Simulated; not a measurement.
**CH₇Si₂ radical: single points with varied inputs**

How do the results and run time of CH₇Si₂ radical respond when the settings are drawn wide?

Program: an electronic-structure code, Gaussian basis. Level of theory: the settings change from run to run. These are calculated values, not measurements.

## Step 1: The geometry

The geometry comes from an earlier relaxation with PBE0-D4 in a triple-zeta def2 set; it is a stationary point, not always the lowest conformer.

SMILES `[SiH2]C[SiH3]`, 10 atoms, charge 0, spin multiplicity 2.

Atoms are counted from 1 here; the program's logs count them from 0.

Bond lengths: Si1–C2 1.875 Å, Si1–H4 1.489 Å, Si1–H5 1.491 Å, C2–Si3 1.874 Å, C2–H6 1.097 Å, C2–H7 1.095 Å, Si3–H8 1.487 Å, Si3–H9 1.487 Å, Si3–H10 1.488 Å. Angles: C2–Si1–H4 111.2°, C2–Si1–H5 112.4°, H4–Si1–H5 109.9°, Si1–C2–Si3 113.9°, Si1–C2–H6 108.8°, Si1–C2–H7 108.9°, Si3–C2–H6 109.0°, Si3–C2–H7 108.9°, H6–C2–H7 107.2°, C2–Si3–H8 110.1°, C2–Si3–H9 110.1°, C2–Si3–H10 110.9°, H8–Si3–H9 108.5°, H8–Si3–H10 108.5°, H9–Si3–H10 108.6°.

Geometry (Å):

```xyz
10
charge 0, multiplicity 2
Si   -1.4380    0.8228   -0.5772
C     0.3783    0.3744   -0.4520
Si    0.7878   -0.7309    1.0043
H    -2.2778   -0.3892   -0.7876
H    -1.7048    1.8171   -1.6551
H     0.6825   -0.1288   -1.3780
H     0.9666    1.2943   -0.3753
H    -0.0394   -1.9662    0.9573
H     0.5049   -0.0211    2.2797
H     2.2228   -1.1236    0.9870
```

## Step 2: rPW86-PBE/pcseg-2

Set apart from the defaults: multiplicity 4, D3(BJ) dispersion.

in.yaml reads:

```yaml
crystal:
  periodic: [false, false, false]
  atoms:
    - {symbol: Si, position_ang: [-1.437985, 0.822805, -0.577196]}
    - {symbol: C, position_ang: [0.378322, 0.374446, -0.452031]}
    - {symbol: Si, position_ang: [0.787780, -0.730857, 1.004259]}
    - {symbol: H, position_ang: [-2.277812, -0.389181, -0.787625]}
    - {symbol: H, position_ang: [-1.704817, 1.817119, -1.655129]}
    - {symbol: H, position_ang: [0.682533, -0.128774, -1.378029]}
    - {symbol: H, position_ang: [0.966641, 1.294316, -0.375327]}
    - {symbol: H, position_ang: [-0.039378, -1.966172, 0.957259]}
    - {symbol: H, position_ang: [0.504922, -0.021114, 2.279715]}
    - {symbol: H, position_ang: [2.222793, -1.123585, 0.987005]}
basis:
  gaussian: {orbitals: pcseg-2}
magnetization: {spin_polarized: true, initial_magnetization: 3}
hamiltonian: {xc: {name: rPW86-PBE}, dispersion: d3bj}
```

Command:

```sh
$ dft run in.yaml --threads 4 --pin off --events-out ev --progress --plain --max-ram 10444MiB
```

The log of the run:

```text
Functional definition: rPW86-PBE
  name "rPW86-PBE"
  cite "Murray, Lee & Langreth, J. Chem. Theory Comput. 5, 2754 (2009) doi:10.1021/ct900365q"
  cite "Perdew, Burke & Ernzerhof, Phys. Rev. Lett. 77, 3865 (1996) doi:10.1103/PhysRevLett.77.3865"
  parent pbe
  exchange = rpw86_x
  correlation = pbe_c
1040 factors; their error is unknown
mean field evaluation 1: about -16904.4041 eV, gradient 5.2e1 eV
mean field evaluation 2: about -16837.5379 eV, gradient 9.8e1 eV
mean field evaluation 4: about -16906.9265 eV, gradient 3.1e1 eV
mean field evaluation 8: about -16918.7339 eV, gradient 2.9e0 eV
mean field evaluation 16: about -16918.7496 eV, gradient 2.1e-2 eV
mean field evaluation 32: about -16918.7496 eV, gradient 1.3e-5 eV
mean field evaluation 64: about -16918.6477 eV, gradient 1.0e0 eV
mean field evaluation 96: about -16917.9422 eV, gradient 1.2e0 eV
mean field -16918.74955493 eV, -621.7525782033 hartree, gradient 1.6e-6 eV, S^2 3.755201; 10 other end points of the search recorded, 0 dependent functions left out
reference -16918.74969794 eV, -621.7525834590 hartree; 22, 19 occupied and 174, 177 virtual orbitals, 1040 factors
Total energy: -16918.96855658 eV, -621.7606263655 hartree
```

It took 9 s on 4 threads of INTEL XEON PLATINUM 8581C at 2.30GHz, shared host; peak memory 0.49 GiB.

⟨S²⟩ 3.755.

## Step 3: wB97X/cc-pVTZ-DK

Set apart from the defaults: restricted open-shell orbitals, atoms shaken by 0.08 Å.

in.yaml reads:

```yaml
crystal:
  periodic: [false, false, false]
  atoms:
    - {symbol: Si, position_ang: [-1.401569, 0.652093, -0.623180]}
    - {symbol: C, position_ang: [0.302907, 0.379124, -0.525990]}
    - {symbol: Si, position_ang: [0.818962, -0.615393, 1.070177]}
    - {symbol: H, position_ang: [-2.159268, -0.497060, -0.857327]}
    - {symbol: H, position_ang: [-1.738937, 1.874507, -1.720083]}
    - {symbol: H, position_ang: [0.782936, -0.132273, -1.295220]}
    - {symbol: H, position_ang: [0.904870, 1.339288, -0.299594]}
    - {symbol: H, position_ang: [0.017110, -1.834485, 0.964070]}
    - {symbol: H, position_ang: [0.588259, 0.012612, 2.286339]}
    - {symbol: H, position_ang: [2.241969, -1.189632, 1.040994]}
basis:
  gaussian: {orbitals: cc-pVTZ-DK}
magnetization: {spin_polarized: false, initial_magnetization: 1}
hamiltonian: {xc: {name: wB97X}}
output: {forces: true}
```

Launched as before.

The log of the run, shortened:

```text
Functional definition: wB97X
  name "wB97X"
  cite "Chai & Head-Gordon, J. Chem. Phys. 128, 084106 (2008) doi:10.1063/1.2834918"
  cite "Becke, J. Chem. Phys. 107, 8554 (1997) doi:10.1063/1.475007"
[...]
  # The coefficients of nought are those of the uniform gas.
[...]
      + exact_x_lr(omega)
[...]
      + integral(e_c_pw_opposite_spin*poly(b97_u_opposite, 1, cos1, cos2, cos3, cos4))
1155 factors; their error is unknown
290 factors; integrals over basis functions are off by at most 1.5e-5 eV
[...]
mean field -16937.89332897 eV, -622.4560989232 hartree, gradient 4.2e-5 eV, S^2 0.750000; 0 other end points of the search recorded, 0 dependent functions left out
[...]
reference -16937.89329527 eV, -622.4560976848 hartree; 21, 20 occupied and 175, 176 virtual orbitals, 1155 factors
Total energy: -16937.89329527 eV, -622.4560976848 hartree
Relativity: scalar
Atom 0 at    -1.401569     0.652093    -0.623180 Å, force    -2.578805     4.023214    -1.245799 eV/Å
Atom 1 at     0.302907     0.379124    -0.525990 Å, force     4.343319     1.363334     3.607201 eV/Å
Atom 2 at     0.818962    -0.615393     1.070177 Å, force     0.641131    -1.567587    -2.676551 eV/Å
Atom 3 at    -2.159268    -0.497060    -0.857327 Å, force    -1.040359    -1.627129    -0.458247 eV/Å
Atom 4 at    -1.738937     1.874507    -1.720083 Å, force     0.275993    -1.667647     1.380450 eV/Å
Atom 5 at     0.782936    -0.132273    -1.295220 Å, force     0.762476    -0.817052    -1.625092 eV/Å
Atom 6 at     0.904870     1.339288    -0.299594 Å, force    -1.074943    -1.135860    -0.854977 eV/Å
Atom 7 at     0.017110    -1.834485     0.964070 Å, force    -0.399101    -0.425925     0.277926 eV/Å
Atom 8 at     0.588259     0.012612     2.286339 Å, force    -0.363595     1.161938     1.702640 eV/Å
Atom 9 at     2.241969    -1.189632     1.040994 Å, force    -0.566117     0.692715    -0.107550 eV/Å
Dipole moment:     0.245159    -0.001415     0.019422 e Å
```

It took 4.8 s on 4 threads of INTEL XEON PLATINUM 8581C at 2.30GHz, shared host; peak memory 0.7 GiB.

Largest force 5.808 eV/Å, dipole 1.18 D.

## Step 4: B3LYP5/cc-pVTZ

Options: charge +1, multiplicity 1, atoms shaken by 0.15 Å, density fitting with def2-universal-jkfit, relativity set to none.

in.yaml reads:

```yaml
crystal:
  periodic: [false, false, false]
  atoms:
    - {symbol: Si, position_ang: [-1.418826, 0.832712, -0.779372]}
    - {symbol: C, position_ang: [0.114549, 0.630721, -0.507196]}
    - {symbol: Si, position_ang: [0.591159, -0.797427, 0.834810]}
    - {symbol: H, position_ang: [-2.213654, -0.622557, -0.636914]}
    - {symbol: H, position_ang: [-1.671990, 1.644389, -1.341652]}
    - {symbol: H, position_ang: [0.574656, -0.311355, -1.386467]}
    - {symbol: H, position_ang: [1.048234, 1.192458, -0.303206]}
    - {symbol: H, position_ang: [-0.059737, -2.096921, 0.991167]}
    - {symbol: H, position_ang: [0.570317, -0.304167, 2.492014]}
    - {symbol: H, position_ang: [2.390806, -0.954996, 1.093556]}
basis:
  gaussian: {orbitals: cc-pVTZ, fitting: {mean_field: def2-universal-jkfit}}
total_charge: 1
hamiltonian: {xc: {name: B3LYP5}, pseudopotentials: {relativity: none}}
output: {forces: true}
```

Same command.

The log of the run, shortened:

```text
Functional definition: B3LYP5
  name "B3LYP5"
  cite "Stephens, Devlin, Chabalowski & Frisch, J. Phys. Chem. 98, 11623 (1994) doi:10.1021/j100096a001"
  cite "Becke, Phys. Rev. A 38, 3098 (1988) doi:10.1103/PhysRevA.38.3098"
  cite "Lee, Yang & Parr, Phys. Rev. B 37, 785 (1988) doi:10.1103/PhysRevB.37.785"
  cite "Vosko, Wilk & Nusair, Can. J. Phys. 58, 1200 (1980) doi:10.1139/p80-159"
[...]
457 factors; integrals over basis functions are off by at most 1.3e0 eV
[...]
mean field -16887.66759159 eV, -620.6103371188 hartree, gradient 3.9e-5 eV, S^2 0.000000; 0 other end points of the search recorded, 0 dependent functions left out
[...]
reference -16887.66787465 eV, -620.6103475211 hartree; 20, 20 occupied and 176, 176 virtual orbitals, 457 factors
Total energy: -16887.66787465 eV, -620.6103475211 hartree
Atom 0 at    -1.418826     0.832712    -0.779372 Å, force    -1.493326   -21.788901    11.363218 eV/Å
Atom 1 at     0.114549     0.630721    -0.507196 Å, force    11.318189    -5.028977     1.150434 eV/Å
Atom 2 at     0.591159    -0.797427     0.834810 Å, force     3.866939     0.635684     4.835516 eV/Å
Atom 3 at    -2.213654    -0.622557    -0.636914 Å, force     0.620393     2.411657    -0.228999 eV/Å
Atom 4 at    -1.671990     1.644389    -1.341652 Å, force    -7.654179    20.798284   -13.616824 eV/Å
Atom 5 at     0.574656    -0.311355    -1.386467 Å, force    -1.676719     2.567782     1.955521 eV/Å
Atom 6 at     1.048234     1.192458    -0.303206 Å, force    -1.028057     0.526189    -0.663533 eV/Å
Atom 7 at    -0.059737    -2.096921     0.991167 Å, force    -0.456020    -0.189174    -0.904057 eV/Å
Atom 8 at     0.570317    -0.304167     2.492014 Å, force    -0.631041    -0.120472    -2.571931 eV/Å
Atom 9 at     2.390806    -0.954996     1.093556 Å, force    -2.866180     0.187928    -1.319347 eV/Å
Dipole moment:    -0.561783     0.406768    -0.601123 e Å
```

Wall time 0.9 s (4 threads of INTEL XEON PLATINUM 8581C at 2.30GHz, shared host); peak memory 0.27 GiB.

Largest force 26.011 eV/Å.

## Step 5: rPW86-PBE/cc-pVTZ-DK

Set apart from the defaults: charge +1, multiplicity 1, atoms shaken by 0.08 Å, relativity set to scalar.

in.yaml reads:

```yaml
crystal:
  periodic: [false, false, false]
  atoms:
    - {symbol: Si, position_ang: [-1.333066, 0.768868, -0.551292]}
    - {symbol: C, position_ang: [0.351615, 0.305141, -0.558345]}
    - {symbol: Si, position_ang: [0.805293, -0.773650, 1.022860]}
    - {symbol: H, position_ang: [-2.362743, -0.427370, -0.840166]}
    - {symbol: H, position_ang: [-1.657392, 1.788550, -1.532371]}
    - {symbol: H, position_ang: [0.682803, -0.132332, -1.412793]}
    - {symbol: H, position_ang: [0.986484, 1.219566, -0.397575]}
    - {symbol: H, position_ang: [-0.021522, -2.031914, 1.072530]}
    - {symbol: H, position_ang: [0.380433, -0.036542, 2.242018]}
    - {symbol: H, position_ang: [2.189715, -1.152933, 1.047914]}
basis:
  gaussian: {orbitals: cc-pVTZ-DK}
total_charge: 1
hamiltonian: {xc: {name: rPW86-PBE}, pseudopotentials: {relativity: scalar}}
```

The command is unchanged.

The log of the run:

```text
Functional definition: rPW86-PBE
  name "rPW86-PBE"
  cite "Murray, Lee & Langreth, J. Chem. Theory Comput. 5, 2754 (2009) doi:10.1021/ct900365q"
  cite "Perdew, Burke & Ernzerhof, Phys. Rev. Lett. 77, 3865 (1996) doi:10.1103/PhysRevLett.77.3865"
  parent pbe
  exchange = rpw86_x
  correlation = pbe_c
1123 factors; their error is unknown
mean field evaluation 1: about -16933.6047 eV, gradient 8.6e1 eV
mean field evaluation 2: about -16874.7277 eV, gradient 1.3e2 eV
mean field evaluation 4: about -16949.9251 eV, gradient 1.3e1 eV
mean field evaluation 8: about -16950.3915 eV, gradient 2.4e-1 eV
mean field evaluation 16: about -16950.3343 eV, gradient 1.6e-4 eV
mean field -16950.33426658 eV, -622.9132949477 hartree, gradient 3.1e-5 eV, S^2 0.000000; 0 other end points of the search recorded, 0 dependent functions left out
reference -16950.33438615 eV, -622.9132993418 hartree; 20, 20 occupied and 176, 176 virtual orbitals, 1123 factors
Total energy: -16950.33438615 eV, -622.9132993418 hartree
Relativity: scalar
```

Wall time 1.6 s (4 threads of INTEL XEON PLATINUM 8581C at 2.30GHz, shared host); peak memory 0.28 GiB.

(Part 1 of 2 ends here.)

Hardware used for the timed runs behind this: 4 threads of Intel Xeon Platinum 8581C. The machines were shared with other jobs. The program was a development build.
